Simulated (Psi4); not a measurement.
# CH2F2 (SMILES FCF): TPSSh/aug-cc-pVDZ

Aim: the vertical electron affinity of CH2F2 at TPSSh/aug-cc-pVDZ, from 2 runs. 

Program for the calculation: Psi4 1.11.

1 further run of the same task is left out (set aside as unsound or not needed).

**The experiment to reproduce.**

From NIST CCCBDB, for the gas: dipole moment 1.97 D.

The results are compared with them further down.

## 1. The system as given

CH2F2: 5 atoms, total charge 0, spin state singlet. SMILES: `FCF`. The coordinates come from a PBE0-D4/def2-TZVP relaxation.

Bond lengths: F1–C2 1.351 Å, C2–F3 1.351 Å, C2–H4 1.093 Å, C2–H5 1.094 Å. Angles: F1–C2–F3 108.6°, F1–C2–H4 108.8°, F1–C2–H5 108.8°, F3–C2–H4 108.8°, F3–C2–H5 108.8°, H4–C2–H5 113.0°.

## 2. Energy and forces at TPSSh/aug-cc-pVDZ

Contents of ch2f2.xyz:

```xyz
5
CH2F2
F     -1.073300     0.191200     0.698300
C      0.010100    -0.016900    -0.082300
F      1.090500    -0.179200     0.713200
H     -0.142700    -0.932900    -0.659500
H      0.165300     0.864200    -0.711100
```

Contents of job.py:

```python
import psi4

psi4.set_memory('1600 MB')
psi4.set_num_threads(1)
psi4.set_output_file('output.dat', False)

with open('ch2f2.xyz') as f:
    atoms = ''.join(f.readlines()[2:])
mol = psi4.geometry('0 1\n' + atoms + 'symmetry c1\nno_reorient\nno_com')

psi4.set_options({
    'reference': 'rks',
    'puream': True,
    'e_convergence': 1e-09,
    'd_convergence': 1e-08,
    'scf_type': 'pk',
    'dft_radial_points': 99,
    'dft_spherical_points': 590,
})

e, wfn = psi4.gradient('tpssh/aug-cc-pVDZ', return_wfn=True)
psi4.oeprop(wfn, 'LOWDIN_CHARGES', 'DIPOLE', 'QUADRUPOLE', title='TPSSH')
print('gradient / Eh bohr^-1')
print(e.np.round(6))
print(f'energy = {wfn.energy():.10f} Eh')
```

The run is started by

```console
$ python job.py
```

output.dat:

```text
[...]
  Running in c1 symmetry.
[...]
  Nuclear repulsion =   77.468210530799936
[...]
  Multiplicity = 1
[...]
  Nalpha       = 13
  Nbeta        = 13
[...]
    Number of basis functions: 87
[...]
   @RKS iter   1:  -238.94830903272916   -2.99851e-01   4.61279e-03 DIIS/ADIIS
[...]
   @RKS iter  10:  -239.01650431226722   -8.52651e-13   7.72527e-09 DIIS
[...]
    Orbital Energies [Eh]
    ---------------------
    Doubly Occupied:
       1A    -24.639995     2A    -24.639988     3A    -10.288443
       4A     -1.242183     5A     -1.185812     6A     -0.695413
       7A     -0.535211     8A     -0.532245     9A     -0.529846
      10A     -0.405797    11A     -0.398626    12A     -0.385919
      13A     -0.331055
[...]
  @RKS Final Energy:  -239.01650431226722
   => Energetics <=
    Nuclear Repulsion Energy =             77.4682105307999365
    One-Electron Energy =                -484.5966731193623787
    Two-Electron Energy =                 192.6034326904978968
    DFT Exchange-Correlation Energy =     -24.4914744142026564
    Empirical Dispersion Energy =           0.0000000000000000
    VV10 Nonlocal Energy =                  0.0000000000000000
    Total Energy =                       -239.0165043122672159
[...]
  -Total Gradient:
     Atom            X                  Y                   Z
    ------   -----------------  -----------------  -----------------
       1        0.014689052226    -0.002831181073    -0.011041605453
       2       -0.000058046686     0.000478413924     0.018863172387
       3       -0.014643543681     0.002191432793    -0.011247130785
       4        0.000615011406     0.003638430447     0.001622042393
       5       -0.000602443219    -0.003477438531     0.001790822837
[...]
 Multipole Moments:
 ------------------------------------------------------------------------------------
     Multipole            Electronic (a.u.)      Nuclear  (a.u.)        Total (a.u.)
 ------------------------------------------------------------------------------------
 L = 1.  Multiply by 2.5417464519 to convert [e a0] to [Debye]
 Dipole X            :         -0.4483681            0.4497548            0.0013867
 Dipole Y            :          0.0959237           -0.1173520           -0.0214283
 Dipole Z            :        -21.2195249           20.4829304           -0.7365945
 Magnitude           :                                                    0.7369074
 L = 2.  Multiply by 1.3450342976 to convert [e a0^2] to [Debye ang]
 Quadrupole XX       :        -89.5240107           75.4164886          -14.1075222
 Quadrupole XY       :         12.3465929          -11.8942888            0.4523041
[...]
```

The script printed:

```text
gradient / Eh bohr^-1
[[ 1.4689e-02 -2.8310e-03 -1.1042e-02]
 [-5.8000e-05  4.7800e-04  1.8863e-02]
 [-1.4644e-02  2.1910e-03 -1.1247e-02]
 [ 6.1500e-04  3.6380e-03  1.6220e-03]
 [-6.0200e-04 -3.4770e-03  1.7910e-03]]
energy = -239.0165043123 Eh
```

Wall time 51 s (1 thread of Intel Xeon Platinum 8259CL at 2.50GHz (Skylake/Cascade Lake), shared host); peak memory 0.93 GiB.

## 3. The doublet anion: the energy at UTPSSh/aug-cc-pVDZ

Contents of ch2f2.dat:

```
memory 1.6 GB

molecule system {
  -1 2
  F     -2.02824305     0.36131564     1.31959575
  C      0.01908623    -0.03193637    -0.15552446
  F      2.06074634    -0.33863892     1.34775267
  H     -0.26966392    -1.76292550    -1.24627438
  H      0.31237173     1.63310132    -1.34378425
  units au
  symmetry c1
  no_reorient
  no_com
}

set globals {
  basis                aug-cc-pVDZ
  reference            uks
  puream               true
  e_convergence        1e-09
  d_convergence        1e-08
  scf_type             pk
  dft_radial_points    99
  dft_spherical_points 590
  maxiter              100
}

result, w = energy("tpssh", return_wfn=True)
oeprop(w, "WIBERG_LOWDIN_INDICES", "MULLIKEN_CHARGES", "QUADRUPOLE")
print_variables()
```

The run is started by

```console
$ psi4 -i ch2f2.dat -o ch2f2.out -n 1
```

ch2f2.out:

```text
[...]
  Running in c1 symmetry.
[...]
  Nuclear repulsion =   77.468210557766199
[...]
  Multiplicity = 2
[...]
  Nalpha       = 14
  Nbeta        = 13
[...]
    Number of basis functions: 87
[...]
   @UKS iter   1:  -238.60405431011947    4.44037e-02   8.00823e-03 DIIS/ADIIS
[...]
   @UKS iter  13:  -238.99274056669162   -7.50333e-12   5.72962e-09 DIIS
[...]
   @S^2 Observed:                7.501407279E-01
[...]
    Orbital Energies [Eh]
    ---------------------
    Alpha Occupied:
       1A    -24.504260     2A    -24.504253     3A    -10.141197
       4A     -1.105965     5A     -1.050073     6A     -0.554317
       7A     -0.394439     8A     -0.393876     9A     -0.392926
      10A     -0.271013    11A     -0.261975    12A     -0.251306
      13A     -0.190136    14A      0.065219
    Alpha Virtual:
      15A      0.090808    16A      0.128695    17A      0.131109
      18A      0.187743    19A      0.215858    20A      0.262296
      21A      0.273855    22A      0.279866    23A      0.282225
      24A      0.305700    25A      0.305769    26A      0.316008
[...]
  @UKS Final Energy:  -238.99274056669162
   => Energetics <=
    Nuclear Repulsion Energy =             77.4682105577661986
    One-Electron Energy =                -488.1565756656372059
    Two-Electron Energy =                 196.2648237301063148
    DFT Exchange-Correlation Energy =     -24.5691991889269552
    Empirical Dispersion Energy =           0.0000000000000000
    VV10 Nonlocal Energy =                  0.0000000000000000
    Total Energy =                       -238.9927405666916229
[...]
 Multipole Moments:
 ------------------------------------------------------------------------------------
     Multipole            Electronic (a.u.)      Nuclear  (a.u.)        Total (a.u.)
 ------------------------------------------------------------------------------------
 L = 1.  Multiply by 2.5417464519 to convert [e a0] to [Debye]
 Dipole X            :         -0.4723591            0.4497548           -0.0226043
 Dipole Y            :          0.2016802           -0.1173519            0.0843283
 Dipole Z            :        -18.5248597           20.4829304            1.9580707
 Magnitude           :                                                    1.9600161
 L = 2.  Multiply by 1.3450342976 to convert [e a0^2] to [Debye ang]
 Quadrupole XX       :       -104.8262564           75.4164886          -29.4097678
 Quadrupole XY       :         10.7609583          -11.8942888           -1.1333305
[...]
  Mulliken Charges: (a.u.)
   Center  Symbol    Alpha    Beta     Spin     Total
       1     F     4.77939  4.68360  0.09580 -0.46299
       2     C     0.51497  2.41199 -1.89702  3.07305
       3     F     4.77940  4.68361  0.09580 -0.46301
       4     H     1.96329  0.61047  1.35283 -1.57376
       5     H     1.96294  0.61034  1.35260 -1.57328
   Total alpha = 14.00000, Total beta = 13.00000, Total charge = -1.00000
  Wiberg Bond Indices using Orthogonal Lowdin Orbitals:
  Total Bond Index:
[...]
```

Wall time 80 s (1 thread of Intel Xeon Platinum 8259CL at 2.50GHz (Skylake/Cascade Lake), shared host); peak memory 0.94 GiB.

## 4. Outcome

At TPSSh/aug-cc-pVDZ:

| quantity | value |
| --- | --- |
| singlet CH2F2: total energy | -239.01650 Eh |
| singlet CH2F2: dipole moment | 1.87 D |
| singlet CH2F2: HOMO energy | -9.01 eV |
| singlet CH2F2: LUMO energy | -0.13 eV |
| singlet CH2F2: HOMO–LUMO gap | 8.88 eV |
| singlet CH2F2: largest force on an atom | 0.970 eV/Å |
| doublet anion: total energy | -238.99274 Eh |
| doublet anion: HOMO energy (highest over α and β) | 1.77 eV |
| doublet anion: LUMO energy (lowest over α and β) | 2.46 eV |
| doublet anion: ⟨S²⟩ | 0.750 |
| vertical electron affinity (to the doublet anion) | -0.647 eV |

**Reading.** The anion lies 0.65 eV (62.4 kJ/mol) above the neutral: the electron isn't bound at this level, and such a value depends on the basis. The largest force (singlet CH2F2) is 0.97 eV/Å: the shape isn't a stationary point for this species at this level. At TPSSh/aug-cc-pVDZ: Experiment gives 1.97 D for the dipole moment (NIST CCCBDB), so the computed value is 0.10 D (5 %) too low. The HOMO (doublet anion) lies at positive energy, 1.77 eV; only total energies tell whether the electron is bound.
